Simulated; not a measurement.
**AlSiH₃+ (doublet): from Hartree-Fock to the top rungs, cc-pVDZ**

Aim: climb from Hartree-Fock through coupled cluster and multireference methods for AlSiH₃+ (doublet) at one geometry and basis, and see what each rung misses.

The runs use an electronic-structure code, Gaussian basis; cc-pVDZ, core rule «outside noble gas», up to 10 orbitals frozen.

To be run: UHF; CCSD(T) on ROHF; CCSD(T) on UHF; BCCD(T) on ROHF; CISD; CCSDT(Q) on ROHF; CCSDT(Q) on UHF; CASSCF and MRCISD+Q, 9 electrons in 11 orbitals; CASSCF and MRCISD+Q(relaxed), 9 electrons in 11 orbitals; CASSCF and NEVPT2, 9 electrons in 11 orbitals.

3 further runs of the same task are left out: 2 for a known fault of the program, 1 set aside as unsound or not needed.

### 1 The geometry

The geometry is a PBE0/def2-TZVP stationary point (not a proven minimum) of the parent state, kept for this charge and spin.

5 atoms, charge 1, spin multiplicity 2.

Atoms are counted from 1 here; the program's logs count them from 0.

Bond lengths: Si1–Al2 2.263 Å, Si1–H3 1.620 Å, Si1–H4 1.620 Å, Al2–H3 1.904 Å, Al2–H4 1.904 Å, Al2–H5 1.593 Å. Angles: Al2–Si1–H3 55.8°, Al2–Si1–H4 55.8°, H3–Si1–H4 78.5°, Si1–Al2–H3 44.7°, Si1–Al2–H4 44.7°, Si1–Al2–H5 156.6°, H3–Al2–H4 65.1°, H3–Al2–H5 118.2°, H4–Al2–H5 118.2°, Si1–H3–Al2 79.5°, Si1–H4–Al2 79.5°.

Geometry (Å):

```xyz
5
AlH3Si
Si   -0.0068    0.0000    1.1479
Al   -0.0741    0.0000   -1.1139
H     0.8288    1.0249    0.2130
H     0.8288   -1.0249    0.2130
H     0.5154    0.0000   -2.5943
```

In the tables R marks a restricted open-shell determinant and U an unrestricted one; 'valence' is the active space of 9 electrons in 11 orbitals; energies count from the table's Hartree-Fock row.

### 2 UHF

in.yaml

```yaml
crystal:
  periodic: [false, false, false]
  atoms:
    - {symbol: Si, position_ang: [-0.006834, 0.000000, 1.147946]}
    - {symbol: Al, position_ang: [-0.074061, 0.000000, -1.113916]}
    - {symbol: H, position_ang: [0.828756, 1.024945, 0.213016]}
    - {symbol: H, position_ang: [0.828757, -1.024944, 0.213016]}
    - {symbol: H, position_ang: [0.515433, 0.000000, -2.594301]}
basis:
  gaussian: {orbitals: cc-pVDZ}
total_charge: 1
magnetization: {spin_polarized: true, initial_magnetization: 1}
hamiltonian: {xc: hf}
output: {orbitals: {seedname: orbitals}}
```

On the command line:

```bash
$ dft run in.yaml --threads 1 --pin off --events-out ev --progress --plain --max-ram 4096MiB --backend cpu
```

What it wrote:

```text
Functional definition: HF
  name "HF"
  cite "Fock, Z. Phys. 61, 126 (1930) doi:10.1007/BF01340294"
  parent pbe
  exchange = exact_x
  correlation = 0
495 factors; integrals over basis functions are off by at most 9.2e-4 eV
mean field evaluation 1: about -14481.8209 eV, gradient 8.5e0 eV
mean field evaluation 2: about -14481.8277 eV, gradient 8.5e0 eV
mean field evaluation 4: about -14482.9562 eV, gradient 1.3e0 eV
mean field evaluation 8: about -14483.0158 eV, gradient 1.7e-1 eV
mean field evaluation 16: about -14482.6728 eV, gradient 1.4e0 eV
mean field evaluation 32: about -14481.8035 eV, gradient 5.5e0 eV
mean field -14483.01759198 eV, -532.2410795635 hartree, gradient 2.3e-5 eV, S^2 0.797888; 0 other end points of the search recorded, 0 dependent functions left out
reference -14483.01759198 eV, -532.2410795635 hartree; 15, 14 occupied and 36, 37 virtual orbitals, 495 factors
Total energy: -14483.01759198 eV, -532.2410795635 hartree
```

It took 0.63 s on 1 thread of AMD EPYC 7R13, shared host.

From the report: ⟨S²⟩ of the determinant 0.798 (pure doublet: 0.75).

### 3 CCSD(T) on ROHF

in.yaml, as its differences from that of step 2:

```diff
@@ -11,4 +11,4 @@
 total_charge: 1
-magnetization: {spin_polarized: true, initial_magnetization: 1}
-hamiltonian: {xc: hf}
-output: {orbitals: {seedname: orbitals}}
+magnetization: {spin_polarized: false, initial_magnetization: 1}
+correlation: {method: ccsd_t, electrons: outside_noble_gas}
+output: {forces: true}
```

Launched as before.

What it wrote (excerpt; [...] marks lines left out):

```text
Functional definition: HF
  name "HF"
  cite "Fock, Z. Phys. 61, 126 (1930) doi:10.1007/BF01340294"
  parent pbe
[...]
495 factors; integrals over basis functions are off by at most 9.2e-4 eV
[...]
mean field -14482.89873608 eV, -532.2367116895 hartree, gradient 1.8e-6 eV, S^2 0.750000; 1 other end points of the search recorded, 0 dependent functions left out
[...]
10 core orbitals not correlated: weight in the atoms' cores, before any rotation towards them, 1.000 or more for the frozen orbitals, at most 0.000 for the correlated occupied ones
reference -14482.89873608 eV, -532.2367116895 hartree; 5, 4 occupied and 36, 37 virtual orbitals, 495 factors
second order -3.79215371 eV of doubles, -0.04121662 eV of singles
cycle   1  -4.55217392 eV  change   -7.2e-1 eV  update   7.6e-2
[...]
cycle  16  -4.87238506 eV  change   -1.1e-6 eV  update   8.5e-7
perturbative correction -0.15243852 eV, -0.0056020122 hartree
[...]
Total energy: -14487.92355965 eV, -532.4213705500 hartree
Atom 0 at    -0.006834     0.000000     1.147946 Å, force    -0.080347     0.000000     2.222918 eV/Å
Atom 1 at    -0.074061     0.000000    -1.113916 Å, force     1.370625     0.000001    -1.453154 eV/Å
Atom 2 at     0.828756     1.024945     0.213016 Å, force    -0.414911     0.132193    -0.473737 eV/Å
Atom 3 at     0.828757    -1.024944     0.213016 Å, force    -0.414911    -0.132194    -0.473737 eV/Å
Atom 4 at     0.515433     0.000000    -2.594301 Å, force    -0.460457    -0.000000     0.177711 eV/Å
Dipole moment:    -0.121970    -0.000000    -0.347388 e Å
```

It took 3.4 s on 1 thread of AMD EPYC 7R13, shared host.

From the report: correlation -5.0248 eV; T1 0.034; largest double amplitude 0.06.

### 4 CCSD(T) on UHF

in.yaml, as its differences from that of step 3:

```diff
@@ -11,3 +11,3 @@
 total_charge: 1
-magnetization: {spin_polarized: false, initial_magnetization: 1}
+magnetization: {spin_polarized: true, initial_magnetization: 1}
 correlation: {method: ccsd_t, electrons: outside_noble_gas}
```

Launched as before.

What it wrote (excerpt; [...] marks lines left out):

```text
Functional definition: HF
  name "HF"
  cite "Fock, Z. Phys. 61, 126 (1930) doi:10.1007/BF01340294"
  parent pbe
[...]
495 factors; integrals over basis functions are off by at most 9.2e-4 eV
[...]
mean field -14483.01759198 eV, -532.2410795635 hartree, gradient 3.7e-6 eV, S^2 0.797888; 3 other end points of the search recorded, 0 dependent functions left out
determinant -14483.01759198 eV, -532.2410795635 hartree, with singles and doubles -14487.77278307 eV, -532.4158296127 hartree
determinant -14481.68960352 eV, -532.1922768874 hartree, with singles and doubles -14486.51747299 eV, -532.3696978182 hartree
10 core orbitals not correlated: weight in the atoms' cores, before any rotation towards them, 1.000 or more for the frozen orbitals, at most 0.000 for the correlated occupied ones
reference -14483.01759198 eV, -532.2410795635 hartree; 5, 4 occupied and 36, 37 virtual orbitals, 495 factors
second order -3.69936735 eV of doubles, -0.00000000 eV of singles
cycle   1  -4.75555257 eV  change   -3.6e-4 eV  update   1.5e-3
[...]
cycle  12  -4.75629750 eV  change    7.1e-8 eV  update   2.1e-7
perturbative correction -0.14954099 eV, -0.0054955302 hartree
[...]
Total energy: -14487.92343048 eV, -532.4213658030 hartree
Atom 0 at    -0.006834     0.000000     1.147946 Å, force    -0.079341     0.000000     2.226334 eV/Å
Atom 1 at    -0.074061     0.000000    -1.113916 Å, force     1.372066     0.000001    -1.455636 eV/Å
Atom 2 at     0.828756     1.024945     0.213016 Å, force    -0.416066     0.132029    -0.474159 eV/Å
Atom 3 at     0.828757    -1.024944     0.213016 Å, force    -0.416065    -0.132030    -0.474159 eV/Å
Atom 4 at     0.515433     0.000000    -2.594301 Å, force    -0.460594    -0.000000     0.177620 eV/Å
Dipole moment:    -0.122090    -0.000000    -0.348014 e Å
```

Wall time 4.3 s (1 thread of AMD EPYC 7R13, shared host).

From the report: ⟨S²⟩ of the determinant 0.798 (pure doublet: 0.75); correlation -4.9058 eV; T1 0.026; largest double amplitude 0.06.

### 5 BCCD(T) on ROHF

in.yaml, as its differences from that of step 4:

```diff
@@ -11,4 +11,3 @@
 total_charge: 1
-magnetization: {spin_polarized: true, initial_magnetization: 1}
-correlation: {method: ccsd_t, electrons: outside_noble_gas}
-output: {forces: true}
+magnetization: {spin_polarized: false, initial_magnetization: 1}
+correlation: {method: bccd_t, electrons: outside_noble_gas}
```

The command is unchanged.

What it wrote (excerpt; [...] marks lines left out):

```text
Functional definition: HF
  name "HF"
  cite "Fock, Z. Phys. 61, 126 (1930) doi:10.1007/BF01340294"
  parent pbe
[...]
495 factors; integrals over basis functions are off by at most 9.2e-4 eV
[...]
mean field -14482.89873608 eV, -532.2367116895 hartree, gradient 1.8e-6 eV, S^2 0.750000; 1 other end points of the search recorded, 0 dependent functions left out
[...]
10 core orbitals not correlated: weight in the atoms' cores, before any rotation towards them, 1.000 or more for the frozen orbitals, at most 0.000 for the correlated occupied ones
reference -14482.89873608 eV, -532.2367116895 hartree; 5, 4 occupied and 36, 37 virtual orbitals, 495 factors
second order -3.79215371 eV of doubles, -0.04121662 eV of singles
cycle   1  -4.57256660 eV  change   -7.4e-1 eV  update   7.7e-2
[...]
cycle  14  -4.86672963 eV  change    1.1e-5 eV  update   6.2e-6
perturbative correction -0.15938637 eV, -0.0058573411 hartree
Total energy: -14487.92485208 eV, -532.4214180456 hartree
```

It took 2.3 s on 1 thread of AMD EPYC 7R13, shared host.

From the report: correlation -5.0261 eV; largest double amplitude 0.06.

### 6 CISD

in.yaml, as its differences from that of step 5:

```diff
@@ -12,2 +12,2 @@
 magnetization: {spin_polarized: false, initial_magnetization: 1}
-correlation: {method: bccd_t, electrons: outside_noble_gas}
+correlation: {active_space: {ras: {orbitals: [4, 1, 36], electrons: 9, max_holes: 2, max_particles: 2}, fixed_orbitals: true}}
```

The command is unchanged.

What it wrote:

```text
Functional definition: HF
  name "HF"
  cite "Fock, Z. Phys. 61, 126 (1930) doi:10.1007/BF01340294"
  parent pbe
  exchange = exact_x
  correlation = 0
495 factors; integrals over basis functions are off by at most 9.2e-4 eV
mean field evaluation 1: about -14481.8259 eV, gradient 1.1e1 eV
mean field evaluation 2: about -14481.8327 eV, gradient 1.1e1 eV
mean field evaluation 4: about -14482.8501 eV, gradient 1.4e0 eV
mean field evaluation 8: about -14482.8986 eV, gradient 4.9e-2 eV
mean field evaluation 16: about -14482.4349 eV, gradient 2.4e0 eV
mean field -14482.89873608 eV, -532.2367116895 hartree, gradient 1.8e-6 eV, S^2 0.750000; 1 other end points of the search recorded, 0 dependent functions left out
reference -14482.89873608 eV, -532.2367116895 hartree; 15, 14 occupied and 36, 37 virtual orbitals, 495 factors
state -14487.40453322 eV, -532.4022966805 hartree
Total energy: -14487.40453322 eV, -532.4022966805 hartree
```

Run time: 1.7 s. Hardware: 1 thread of AMD EPYC 7R13, shared host.

From the report: 28,013 determinants.

### 7 CCSDT(Q) on ROHF

in.yaml, as its differences from that of step 6:

```diff
@@ -12,2 +12,2 @@
 magnetization: {spin_polarized: false, initial_magnetization: 1}
-correlation: {active_space: {ras: {orbitals: [4, 1, 36], electrons: 9, max_holes: 2, max_particles: 2}, fixed_orbitals: true}}
+correlation: {method: ccsdt_q, electrons: outside_noble_gas}
```

The command is unchanged.

What it wrote (excerpt; [...] marks lines left out):

```text
Functional definition: HF
  name "HF"
  cite "Fock, Z. Phys. 61, 126 (1930) doi:10.1007/BF01340294"
  parent pbe
[...]
999 factors; integrals over basis functions are off by at most 2.1e-7 eV
[...]
mean field -14482.89879368 eV, -532.2367138063 hartree, gradient 1.8e-6 eV, S^2 0.750000; 1 other end points of the search recorded, 0 dependent functions left out
[...]
10 core orbitals not correlated: weight in the atoms' cores, before any rotation towards them, 1.000 or more for the frozen orbitals, at most 0.000 for the correlated occupied ones
reference -14482.89879368 eV, -532.2367138063 hartree; 5, 4 occupied and 36, 37 virtual orbitals, 999 factors
second order -3.79220722 eV of doubles, -0.04121662 eV of singles
cycle   1  -4.55218222 eV  change   -7.2e-1 eV  update   8.4e-2
[...]
cycle  20  -5.06193080 eV  change   -1.0e-7 eV  update   6.5e-7
perturbative correction -0.00711444 eV, -0.0002614510 hartree
Total energy: -14487.96783892 eV, -532.4229977830 hartree
```

Wall time 22 s (1 thread of AMD EPYC 7R13, shared host); peak memory 0.4 GiB.

From the report: correlation -5.0690 eV; T1 0.037; largest double amplitude 0.06.

### 8 CCSDT(Q) on UHF

in.yaml, as its differences from that of step 7:

```diff
@@ -11,3 +11,3 @@
 total_charge: 1
-magnetization: {spin_polarized: false, initial_magnetization: 1}
+magnetization: {spin_polarized: true, initial_magnetization: 1}
 correlation: {method: ccsdt_q, electrons: outside_noble_gas}
```

Same command.

What it wrote (excerpt; [...] marks lines left out):

```text
Functional definition: HF
  name "HF"
  cite "Fock, Z. Phys. 61, 126 (1930) doi:10.1007/BF01340294"
  parent pbe
[...]
999 factors; integrals over basis functions are off by at most 2.1e-7 eV
[...]
mean field -14483.01765095 eV, -532.2410817303 hartree, gradient 3.8e-6 eV, S^2 0.797889; 3 other end points of the search recorded, 0 dependent functions left out
determinant -14483.01765095 eV, -532.2410817303 hartree, with singles and doubles -14487.77284487 eV, -532.4158318838 hartree
determinant -14481.68965641 eV, -532.1922788313 hartree, with singles and doubles -14486.51753243 eV, -532.3697000025 hartree
10 core orbitals not correlated: weight in the atoms' cores, before any rotation towards them, 1.000 or more for the frozen orbitals, at most 0.000 for the correlated occupied ones
reference -14483.01765095 eV, -532.2410817303 hartree; 5, 4 occupied and 36, 37 virtual orbitals, 999 factors
second order -3.69941802 eV of doubles, -0.00000000 eV of singles
cycle   1  -4.41207344 eV  change   -7.1e-1 eV  update   8.6e-2
[...]
cycle  20  -4.94344052 eV  change    3.5e-8 eV  update   6.3e-7
perturbative correction -0.00731080 eV, -0.0002686671 hartree
Total energy: -14487.96840227 eV, -532.4230184858 hartree
```

It took 20 s on 1 thread of AMD EPYC 7R13, shared host; peak memory 0.35 GiB.

From the report: ⟨S²⟩ of the determinant 0.798 (pure doublet: 0.75); correlation -4.9508 eV; T1 0.028; largest double amplitude 0.06.

[end of part 1 of 2]
